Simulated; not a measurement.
# Computed properties of CoS2

CoS$_{2}$:
```cif
data_Co4S8
_chemical_formula_sum 'Co4 S8'
_space_group_name_H-M_alt 'P 1'
_space_group_IT_number 1
_cell_length_a 5.50794
_cell_length_b 5.50794
_cell_length_c 5.50794
_cell_angle_alpha 90.000
_cell_angle_beta 90.000
_cell_angle_gamma 90.000
loop_
_space_group_symop_operation_xyz
  'x, y, z'
loop_
_atom_site_label
_atom_site_type_symbol
_atom_site_fract_x
_atom_site_fract_y
_atom_site_fract_z
_atom_site_occupancy
Co1 Co 0.00000 0.50000 0.50000 1
Co2 Co 0.50000 0.50000 0.00000 1
Co3 Co 0.50000 0.00000 0.50000 1
Co4 Co 0.00000 0.00000 0.00000 1
S1 S 0.38729 0.11271 0.88729 1
S2 S 0.61271 0.88729 0.11271 1
S3 S 0.11271 0.88729 0.38729 1
S4 S 0.88729 0.11271 0.61271 1
S5 S 0.88729 0.38729 0.11271 1
S6 S 0.11271 0.61271 0.88729 1
S7 S 0.61271 0.61271 0.61271 1
S8 S 0.38729 0.38729 0.38729 1
```
The run is spin-polarised; directions of the spins, atom by atom: ↑ ↑ ↑ ↑ 0 0 0 0 0 0 0 0.

Space group Pa-3 (No. 205); conventional cell a = 5.5079 Å, b = 5.5079 Å, c = 5.5079 Å, α = 90.00°, β = 90.00°, γ = 90.00°.

Method: PBE in a plane-wave PAW code. Geometry: relaxed at this level of theory. Other levels are named where they apply.

### Cell and energy

```yaml
volume_per_atom: 13.92 Å³
density: 4.89 g/cm³
Formation energy from the elements (no fitted shifts): -0.37 eV/atom
```

### Electronic structure

```yaml
electronic_character: metallic (no gap)
Density of states at the Fermi level: 0.35 states/eV per atom (mean over ±0.08 eV)
```

### Magnetism

```yaml
magnetic_order: ferromagnetic
net_moment: 0.33 μB per atom
```

Measured values beside these (the calculation is for a static lattice, so differences also hold thermal and zero-point effects unless the basis says static lattice):

| quantity | measured | PBE | basis and source |
|---|---|---|---|
| ΔH_f (eV/atom) | -0.53 | -0.37 | room temperature; 298 K; as given in Amanda Wang, Ryan Kingsbury, Matthew McDermott et al., Scientific Reports (2021), doi:10.1038/s41598-021-94550-5 |

The first step of the workflow began from a Materials Project structure, measured or hypothetical; the Crystallography Open Database files this formula in space group No. 205, but the cells were not matched. Its standing as an ambient phase is unchecked. The cell was relaxed with PBE under the symmetry of its start; its stability against distortions is not shown here. The final state is ferromagnetic, chosen from 2 collinear starts compared on coarse meshes (ties went to the first, and starts can fall back to one state), not a proven ground state. No Hubbard U is applied. The compound may be a true metal, but semilocal functionals without U, or a wrong spin order, can also close a gap. The references are the lowest solids computed at this level, not always the standard phases.

Potentials: the earlier of the program's two PAW sets.
